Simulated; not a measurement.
# AlBH3 (doublet): PBE, r2SCAN, PBE0, B3LYP, BHLYP over vertical spin and charge gaps and displaced geometries, cc-pVDZ, part 2 of 3

Gaussian basis; cc-pVDZ, all electrons in the functionals. Earlier steps stand in the parts before.

### Step 13. r2SCAN, displaced geometry v2

Input file in.yaml:

```yaml
crystal:
  periodic: [false, false, false]
  atoms:
    - {symbol: B, position_ang: [0.113968, -0.000552, 1.371787]}
    - {symbol: Al, position_ang: [-0.050906, 0.007822, -0.611242]}
    - {symbol: H, position_ang: [0.025714, 1.019373, 1.960614]}
    - {symbol: H, position_ang: [0.108823, -1.123846, 1.978828]}
    - {symbol: H, position_ang: [0.005764, -0.099004, -2.290677]}
basis:
  gaussian: {orbitals: cc-pVDZ}
magnetization: {spin_polarized: true, initial_magnetization: 1}
hamiltonian: {xc: {name: r2SCAN}}
output: {forces: true}
```

Command:

```sh
$ dft run in.yaml --threads 1 --pin off --events-out ev --progress --plain --max-ram 2393MiB
```

The program printed:

```text
Functional definition: r2SCAN
  name "r2SCAN"
  cite "Furness, Kaplan, Ning, Perdew & Sun, J. Phys. Chem. Lett. 11, 8208 (2020) doi:10.1021/acs.jpclett.0c02405"
  cite "Furness, Kaplan, Ning, Perdew & Sun, J. Phys. Chem. Lett. 11, 9248 (2020) doi:10.1021/acs.jpclett.0c03077"
  parent r2scan
  parameter k0 = 0.174
  parameter k1 = 0.065
  parameter a1 = 4.9479
  exchange = r2scan_x(k0 = k0, k1 = k1, a1 = a1)
  correlation = r2scan_c
581 factors; their error is unknown
mean field evaluation 1: about -7313.2354 eV, gradient 2.3e1 eV
mean field evaluation 2: about -7296.4066 eV, gradient 4.5e1 eV
mean field evaluation 4: about -7317.9829 eV, gradient 2.4e0 eV
mean field evaluation 8: about -7318.0563 eV, gradient 5.0e-2 eV
mean field evaluation 16: about -7318.0249 eV, gradient 2.4e-4 eV
mean field -7318.02493815 eV, -268.9324561416 hartree, gradient 6.5e-6 eV, S^2 0.757998; 0 other end points of the search recorded, 0 dependent functions left out
the calculation of the forces begins
reference -7318.02495225 eV, -268.9324566596 hartree; 11, 10 occupied and 36, 37 virtual orbitals, 581 factors
Total energy: -7318.02495225 eV, -268.9324566596 hartree
Atom 0 at     0.113968    -0.000552     1.371787 Å, force    -0.094127    -1.597133     0.475192 eV/Å
Atom 1 at    -0.050906     0.007822    -0.611242 Å, force     0.038415    -0.217988    -1.189046 eV/Å
Atom 2 at     0.025714     1.019373     1.960614 Å, force     0.025604     0.570601     0.420237 eV/Å
Atom 3 at     0.108823    -1.123846     1.978828 Å, force     0.054403     1.133293    -0.643130 eV/Å
Atom 4 at     0.005764    -0.099004    -2.290677 Å, force    -0.024296     0.111227     0.936748 eV/Å
Dipole moment:    -0.032883     0.045013    -0.423902 e Å
```

It took 6 s on 1 thread of Arm Neoverse N1, shared host.

From the report: ⟨S²⟩ of the determinant 0.758 (pure doublet: 0.75).

From charge 0, doublet: +2.4 kcal/mol.

### Step 14. PBE0, charge 0, doublet

Input file in.yaml:

```yaml
crystal:
  periodic: [false, false, false]
  atoms:
    - {symbol: B, position_ang: [0.000000, 0.000000, 1.378062]}
    - {symbol: Al, position_ang: [0.000000, 0.000000, -0.616560]}
    - {symbol: H, position_ang: [0.000000, 1.043975, 1.963476]}
    - {symbol: H, position_ang: [0.000000, -1.043975, 1.963476]}
    - {symbol: H, position_ang: [0.000000, 0.000000, -2.203146]}
basis:
  gaussian: {orbitals: cc-pVDZ}
magnetization: {spin_polarized: true, initial_magnetization: 1}
hamiltonian: {xc: {name: PBE0}}
output: {orbitals: {seedname: orbitals}}
```

Launched as before.

The program printed, shortened:

```text
Functional definition: PBE0
  name "PBE0"
  cite "Adamo & Barone, J. Chem. Phys. 110, 6158 (1999) doi:10.1063/1.478522"
  cite "Perdew, Burke & Ernzerhof, Phys. Rev. Lett. 77, 3865 (1996) doi:10.1103/PhysRevLett.77.3865"
  parent pbe
[...]
441 factors; integrals over basis functions are off by at most 9.5e-4 eV
[...]
mean field -7315.23573516 eV, -268.8299548224 hartree, gradient 3.0e-5 eV, S^2 0.753959; 1 other end points of the search recorded, 0 dependent functions left out
reference -7315.23576496 eV, -268.8299559174 hartree; 11, 10 occupied and 36, 37 virtual orbitals, 441 factors
Total energy: -7315.23576496 eV, -268.8299559174 hartree
```

It took 2.7 s on 1 thread of Arm Neoverse N1, shared host.

From the report: ⟨S²⟩ of the determinant 0.754 (pure doublet: 0.75).

### Step 15. PBE0, charge 0, quartet

Changes to in.yaml since step 14:

```diff
@@ -10,3 +10,3 @@
   gaussian: {orbitals: cc-pVDZ}
-magnetization: {spin_polarized: true, initial_magnetization: 1}
+magnetization: {spin_polarized: true, initial_magnetization: 3}
 hamiltonian: {xc: {name: PBE0}}
```

The command is unchanged.

The program printed, shortened:

```text
Functional definition: PBE0
  name "PBE0"
  cite "Adamo & Barone, J. Chem. Phys. 110, 6158 (1999) doi:10.1063/1.478522"
  cite "Perdew, Burke & Ernzerhof, Phys. Rev. Lett. 77, 3865 (1996) doi:10.1103/PhysRevLett.77.3865"
  parent pbe
[...]
441 factors; integrals over basis functions are off by at most 9.5e-4 eV
[...]
mean field -7311.52528631 eV, -268.6935983420 hartree, gradient 3.7e-5 eV, S^2 3.753160; 2 other end points of the search recorded, 0 dependent functions left out
reference -7311.52531634 eV, -268.6935994456 hartree; 12, 9 occupied and 35, 38 virtual orbitals, 441 factors
Total energy: -7311.52531634 eV, -268.6935994456 hartree
```

Wall time 2.8 s (1 thread of Arm Neoverse N1, shared host).

From the report: ⟨S²⟩ of the determinant 3.753 (pure quartet: 3.75).

From charge 0, doublet: +85.6 kcal/mol.

### Step 16. PBE0, charge 1, singlet

Changes to in.yaml since step 15:

```diff
@@ -10,3 +10,3 @@
   gaussian: {orbitals: cc-pVDZ}
-magnetization: {spin_polarized: true, initial_magnetization: 3}
+total_charge: 1
 hamiltonian: {xc: {name: PBE0}}
```

Launched as before.

The program printed, shortened:

```text
Functional definition: PBE0
  name "PBE0"
  cite "Adamo & Barone, J. Chem. Phys. 110, 6158 (1999) doi:10.1063/1.478522"
  cite "Perdew, Burke & Ernzerhof, Phys. Rev. Lett. 77, 3865 (1996) doi:10.1103/PhysRevLett.77.3865"
  parent pbe
[...]
441 factors; integrals over basis functions are off by at most 9.5e-4 eV
[...]
mean field -7307.97306997 eV, -268.5630567993 hartree, gradient 5.7e-5 eV, S^2 0.000000; 0 other end points of the search recorded, 0 dependent functions left out
reference -7307.97309698 eV, -268.5630577920 hartree; 10, 10 occupied and 37, 37 virtual orbitals, 441 factors
Total energy: -7307.97309698 eV, -268.5630577920 hartree
```

It took 1.2 s on 1 thread of Arm Neoverse N1, shared host.

From charge 0, doublet: +167.5 kcal/mol.

### Step 17. PBE0, charge 1, triplet

Changes to in.yaml since step 16:

```diff
@@ -11,3 +11,4 @@
 total_charge: 1
+magnetization: {spin_polarized: true, initial_magnetization: 2}
 hamiltonian: {xc: {name: PBE0}}
-output: {orbitals: {seedname: orbitals}}
+output: {forces: true, orbitals: {seedname: orbitals}}
```

The command is unchanged.

The program printed:

```text
Functional definition: PBE0
  name "PBE0"
  cite "Adamo & Barone, J. Chem. Phys. 110, 6158 (1999) doi:10.1063/1.478522"
  cite "Perdew, Burke & Ernzerhof, Phys. Rev. Lett. 77, 3865 (1996) doi:10.1103/PhysRevLett.77.3865"
  parent pbe
  parameter a = 0.25
  parameter kappa = 0.804
  parameter beta = 0.06672455060314922
  exchange = (1 - a)*pbe_x(kappa = kappa, mu = beta*pi^2/3) + a*exact_x
  correlation = pbe_c(beta = beta)
441 factors; integrals over basis functions are off by at most 9.5e-4 eV
mean field evaluation 1: about -7295.6022 eV, gradient 3.1e1 eV
mean field evaluation 2: about -7254.5067 eV, gradient 6.0e1 eV
mean field evaluation 4: about -7305.0418 eV, gradient 4.3e0 eV
mean field evaluation 8: about -7305.3478 eV, gradient 1.8e-1 eV
mean field evaluation 16: about -7305.3487 eV, gradient 1.2e-4 eV
mean field -7305.34869174 eV, -268.4666126781 hartree, gradient 2.4e-5 eV, S^2 2.006268; 0 other end points of the search recorded, 0 dependent functions left out
the calculation of the forces begins
reference -7305.34872099 eV, -268.4666137530 hartree; 11, 9 occupied and 36, 38 virtual orbitals, 441 factors
Total energy: -7305.34872099 eV, -268.4666137530 hartree
Atom 0 at     0.000000     0.000000     1.378062 Å, force     0.000000    -0.000000     2.349699 eV/Å
Atom 1 at     0.000000     0.000000    -0.616560 Å, force     0.000000     0.000000    -0.584520 eV/Å
Atom 2 at     0.000000     1.043975     1.963476 Å, force    -0.000000     1.001064    -0.905338 eV/Å
Atom 3 at     0.000000    -1.043975     1.963476 Å, force    -0.000000    -1.001064    -0.905338 eV/Å
Atom 4 at     0.000000     0.000000    -2.203146 Å, force    -0.000000    -0.000000     0.045497 eV/Å
Dipole moment:    -0.000000    -0.000000    -0.362104 e Å
```

It took 2.9 s on 1 thread of Arm Neoverse N1, shared host.

From the report: ⟨S²⟩ of the determinant 2.006 (pure triplet: 2.00).

From charge 0, doublet: +228.0 kcal/mol.

The fields below are evaluated on a grid from the run's orbitals.

Frontier orbitals at PBE0/cc-pVDZ (alpha spin), with the share of their density that lies nearest to each atom:

| orbital | energy (eV) | lies on |
| --- | --- | --- |
| HOMO-1 | -15.85 | B1 31 %; H5 26 %; Al2 19 % |
| HOMO | -12.09 | B1 50 %; Al2 35 %; H3, H4 about 6 % each |
| LUMO | -8.02 | Al2 71 %; H5 14 % |

ELF in a plane through or near 5 of the atoms.

Ten even steps from '0' (0.00) to '9' (1.00):
```
0000000000000000000000000000
0000000000000000000000000000
0000000000000000000000000000
0000000000000000233100000000
0000000000000004899830000000
0000002431000017999960000000
0000179986101238999981000000
0000699997101458999981000000
0003999993120566799840000000
0005999991764355824200000000
0005999991774355924200000000
0003999993121566799840000000
0000699997101458999981000000
0000279986101238999981000000
0000002431000017999960000000
0000000000000004899830000000
0000000000000000233100000000
0000000000000000000000000000
0000000000000000000000000000
0000000000000000000000000000
```
The map spans 10.6 Å across and 7.3 Å up, centred on the molecule. Atoms in the plane (x, y in Å): B1 (0.9, 0.0), Al2 (-1.1, 0.0), H3 (1.5, 1.0), H4 (1.5, -1.0), H5 (-2.7, 0.0).

On the surface of density 0.002 e/bohr³ the electrostatic potential runs from 4.70 to 9.55 V.

The spin density lies nearest to B1 45 %; Al2 29 %; H4, H5 about 9 % each; H3 8 %.

### Step 18. PBE0, displaced geometry v1

Input file in.yaml:

```yaml
crystal:
  periodic: [false, false, false]
  atoms:
    - {symbol: B, position_ang: [0.003182, 0.010176, 1.389218]}
    - {symbol: Al, position_ang: [0.002349, -0.005967, -0.616557]}
    - {symbol: H, position_ang: [0.050313, 1.097318, 1.920866]}
    - {symbol: H, position_ang: [-0.052464, -1.053446, 1.950668]}
    - {symbol: H, position_ang: [-0.094849, 0.006708, -2.267443]}
basis:
  gaussian: {orbitals: cc-pVDZ}
magnetization: {spin_polarized: true, initial_magnetization: 1}
hamiltonian: {xc: {name: PBE0}}
output: {forces: true, orbitals: {seedname: orbitals}}
```

The command is unchanged.

The program printed:

```text
Functional definition: PBE0
  name "PBE0"
  cite "Adamo & Barone, J. Chem. Phys. 110, 6158 (1999) doi:10.1063/1.478522"
  cite "Perdew, Burke & Ernzerhof, Phys. Rev. Lett. 77, 3865 (1996) doi:10.1103/PhysRevLett.77.3865"
  parent pbe
  parameter a = 0.25
  parameter kappa = 0.804
  parameter beta = 0.06672455060314922
  exchange = (1 - a)*pbe_x(kappa = kappa, mu = beta*pi^2/3) + a*exact_x
  correlation = pbe_c(beta = beta)
441 factors; integrals over basis functions are off by at most 1.0e-3 eV
mean field evaluation 1: about -7311.5594 eV, gradient 2.0e1 eV
mean field evaluation 2: about -7307.9500 eV, gradient 2.7e1 eV
mean field evaluation 4: about -7315.1517 eV, gradient 8.1e-1 eV
mean field evaluation 8: about -7315.2120 eV, gradient 1.2e-1 eV
mean field evaluation 16: about -7315.2123 eV, gradient 2.2e-4 eV
mean field -7315.21233707 eV, -268.8290949584 hartree, gradient 8.2e-5 eV, S^2 0.754097; 0 other end points of the search recorded, 0 dependent functions left out
the calculation of the forces begins
reference -7315.21236672 eV, -268.8290960480 hartree; 11, 10 occupied and 36, 37 virtual orbitals, 441 factors
Total energy: -7315.21236672 eV, -268.8290960480 hartree
Atom 0 at     0.003182     0.010176     1.389218 Å, force    -0.048040     0.129510    -0.221543 eV/Å
Atom 1 at     0.002349    -0.005967    -0.616557 Å, force    -0.051635     0.018246    -0.703342 eV/Å
Atom 2 at     0.050313     1.097318     1.920866 Å, force     0.019991    -0.136001     0.103900 eV/Å
Atom 3 at    -0.052464    -1.053446     1.950668 Å, force     0.025981     0.000504     0.174741 eV/Å
Atom 4 at    -0.094849     0.006708    -2.267443 Å, force     0.053703    -0.012259     0.646244 eV/Å
Dipole moment:     0.003951    -0.008312    -0.424223 e Å
```

It took 3 s on 1 thread of Arm Neoverse N1, shared host.

From the report: ⟨S²⟩ of the determinant 0.754 (pure doublet: 0.75).

From charge 0, doublet: +0.5 kcal/mol.

Orbitals, density, ELF and potential are computed afterwards from the orbital file.

Frontier orbitals at PBE0/cc-pVDZ (alpha spin), with the share of their density that lies nearest to each atom:

| orbital | energy (eV) | lies on |
| --- | --- | --- |
| HOMO | -5.23 | B1 41 %; Al2 40 %; H3, H4 about 7 % each |
| LUMO | -1.87 | Al2 69 %; H5 17 %; H3, H4 about 6 % each |

ELF in a plane through or near 5 of the atoms.

Values, 10 rows by 14 columns:
```
0.00 0.00 0.00 0.00 0.00 0.00 0.00 0.00 0.00 0.00 0.00 0.00 0.00 0.00
0.00 0.00 0.00 0.00 0.00 0.00 0.00 0.00 0.01 0.02 0.00 0.00 0.00 0.00
0.00 0.00 0.00 0.04 0.03 0.01 0.03 0.05 0.84 0.98 0.52 0.00 0.00 0.00
0.00 0.00 0.49 0.93 0.62 0.12 0.37 0.30 0.99 1.00 0.92 0.05 0.00 0.00
0.00 0.03 0.99 1.00 0.96 0.10 0.08 0.77 0.77 0.97 0.56 0.03 0.00 0.00
0.00 0.07 1.00 1.00 0.95 0.76 0.46 0.77 0.81 0.66 0.22 0.02 0.00 0.00
0.00 0.01 0.85 0.99 0.86 0.11 0.39 0.52 0.97 1.00 0.89 0.06 0.00 0.00
0.00 0.00 0.05 0.30 0.14 0.04 0.14 0.11 0.93 1.00 0.81 0.02 0.00 0.00
0.00 0.00 0.00 0.00 0.00 0.00 0.00 0.01 0.20 0.50 0.06 0.00 0.00 0.00
0.00 0.00 0.00 0.00 0.00 0.00 0.00 0.00 0.00 0.00 0.00 0.00 0.00 0.00
```
The map spans 10.7 Å across and 7.4 Å up, centred on the molecule. Atoms in the plane (x, y in Å): B1 (0.9, 0.0), Al2 (-1.1, 0.0), H3 (1.4, 1.1), H4 (1.5, -1.1), H5 (-2.7, 0.0).

On the surface of density 0.002 e/bohr³ the electrostatic potential runs from -0.80 to 3.12 V.

The spin density lies nearest to Al2 40 %; B1 40 %; H3, H4 about 7 % each.

### Step 19. PBE0, displaced geometry v2

Input file in.yaml:

```yaml
crystal:
  periodic: [false, false, false]
  atoms:
    - {symbol: B, position_ang: [0.113968, -0.000552, 1.371787]}
    - {symbol: Al, position_ang: [-0.050906, 0.007822, -0.611242]}
    - {symbol: H, position_ang: [0.025714, 1.019373, 1.960614]}
    - {symbol: H, position_ang: [0.108823, -1.123846, 1.978828]}
    - {symbol: H, position_ang: [0.005764, -0.099004, -2.290677]}
basis:
  gaussian: {orbitals: cc-pVDZ}
magnetization: {spin_polarized: true, initial_magnetization: 1}
hamiltonian: {xc: {name: PBE0}}
output: {forces: true, orbitals: {seedname: orbitals}}
```

Same command.

The program printed:

```text
Functional definition: PBE0
  name "PBE0"
  cite "Adamo & Barone, J. Chem. Phys. 110, 6158 (1999) doi:10.1063/1.478522"
  cite "Perdew, Burke & Ernzerhof, Phys. Rev. Lett. 77, 3865 (1996) doi:10.1103/PhysRevLett.77.3865"
  parent pbe
  parameter a = 0.25
  parameter kappa = 0.804
  parameter beta = 0.06672455060314922
  exchange = (1 - a)*pbe_x(kappa = kappa, mu = beta*pi^2/3) + a*exact_x
  correlation = pbe_c(beta = beta)
441 factors; integrals over basis functions are off by at most 9.9e-4 eV
mean field evaluation 1: about -7311.5487 eV, gradient 2.0e1 eV
mean field evaluation 2: about -7307.9488 eV, gradient 2.7e1 eV
mean field evaluation 4: about -7315.0692 eV, gradient 8.2e-1 eV
mean field evaluation 8: about -7315.1285 eV, gradient 1.2e-1 eV
mean field evaluation 16: about -7315.1289 eV, gradient 3.7e-4 eV
mean field -7315.12885586 eV, -268.8260270803 hartree, gradient 2.8e-5 eV, S^2 0.754452; 0 other end points of the search recorded, 0 dependent functions left out
the calculation of the forces begins
reference -7315.12888548 eV, -268.8260281688 hartree; 11, 10 occupied and 36, 37 virtual orbitals, 441 factors
Total energy: -7315.12888548 eV, -268.8260281688 hartree
Atom 0 at     0.113968    -0.000552     1.371787 Å, force    -0.097611    -1.625303     0.494874 eV/Å
Atom 1 at    -0.050906     0.007822    -0.611242 Å, force     0.031782    -0.219758    -1.177677 eV/Å
Atom 2 at     0.025714     1.019373     1.960614 Å, force     0.028351     0.575013     0.401676 eV/Å
Atom 3 at     0.108823    -1.123846     1.978828 Å, force     0.056933     1.155538    -0.667708 eV/Å
Atom 4 at     0.005764    -0.099004    -2.290677 Å, force    -0.019456     0.114511     0.948836 eV/Å
Dipole moment:    -0.029413     0.045826    -0.424020 e Å
```

Run time: 3.1 s. Hardware: 1 thread of Arm Neoverse N1, shared host.

From the report: ⟨S²⟩ of the determinant 0.754 (pure doublet: 0.75).

From charge 0, doublet: +2.5 kcal/mol.

### Step 20. B3LYP, charge 0, doublet

Input file in.yaml:

```yaml
crystal:
  periodic: [false, false, false]
  atoms:
    - {symbol: B, position_ang: [0.000000, 0.000000, 1.378062]}
    - {symbol: Al, position_ang: [0.000000, 0.000000, -0.616560]}
    - {symbol: H, position_ang: [0.000000, 1.043975, 1.963476]}
    - {symbol: H, position_ang: [0.000000, -1.043975, 1.963476]}
    - {symbol: H, position_ang: [0.000000, 0.000000, -2.203146]}
basis:
  gaussian: {orbitals: cc-pVDZ}
magnetization: {spin_polarized: true, initial_magnetization: 1}
hamiltonian: {xc: {name: B3LYP}}
```

Launched as before.

The program printed, shortened:

```text
Functional definition: B3LYP
  name "B3LYP"
  cite "Stephens, Devlin, Chabalowski & Frisch, J. Phys. Chem. 98, 11623 (1994) doi:10.1021/j100096a001"
  cite "Becke, Phys. Rev. A 38, 3098 (1988) doi:10.1103/PhysRevA.38.3098"
  cite "Lee, Yang & Parr, Phys. Rev. B 37, 785 (1988) doi:10.1103/PhysRevB.37.785"
  cite "Vosko, Wilk & Nusair, Can. J. Phys. 58, 1200 (1980) doi:10.1139/p80-159"
[...]
441 factors; integrals over basis functions are off by at most 9.5e-4 eV
[...]
mean field -7320.20757320 eV, -269.0126665003 hartree, gradient 4.0e-5 eV, S^2 0.752405; 2 other end points of the search recorded, 0 dependent functions left out
reference -7320.20780160 eV, -269.0126748939 hartree; 11, 10 occupied and 36, 37 virtual orbitals, 441 factors
Total energy: -7320.20780160 eV, -269.0126748939 hartree
```

Wall time 2.7 s (1 thread of Arm Neoverse N1, shared host).

From the report: ⟨S²⟩ of the determinant 0.752 (pure doublet: 0.75).

[end of part 2 of 3]
